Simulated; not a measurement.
In plane-wave PAW PBE+D3(BJ), Bi$_{2}$Se$_{3}$ in the trigonal phase (R-3m; Bi on 6c, Se on 3a, Se on 6c) relaxes to a = 4.145 Å, c = 28.433 Å. Bi has 6 nearest neighbours from 2.86 Å (octahedral); Se on 3a has 6 nearest neighbours from 3.07 Å (octahedral); Se on 6c has 3 nearest neighbours from 2.86 Å (trigonal pyramidal). Against the elements it lies at -0.40 eV/atom, with no fitted shifts.

It is gapped at this level: 0.16 eV (direct). The valence maximum lies at Γ and the conduction minimum at Γ. Electrons at the band edge weigh 0.094 mₑ (isotropic). The hole mass is 0.092, 0.13, 0.13 mₑ (principal values).

The bulk modulus is 35.5 GPa.

Measured, for comparison: gap (eV) 0.30 [temperature not stated; as given in Sudong Park, Byungki Ryu, Journal of the Korean Physical Society (2016), arXiv:1610.06451] against 0.16 (no spin–orbit coupling); a (Å) 4.143 [temperature not stated; as given in Xin Luo, Michael B. Sullivan, Su Ying Quek, Physical Review B (2012), arXiv:1308.1523] against 4.145; c (Å) 28.636 [temperature not stated; as given in Xin Luo, Michael B. Sullivan, Su Ying Quek, Physical Review B (2012), arXiv:1308.1523] against 28.433. The calculation is for a static lattice.

The PBE+D3(BJ) relaxation kept the symmetry of its start. The references are the lowest solids computed at this level, not always the standard phases. Spin–orbit coupling is left out wherever it is not named.

Potentials: the earlier of the program's two PAW sets.
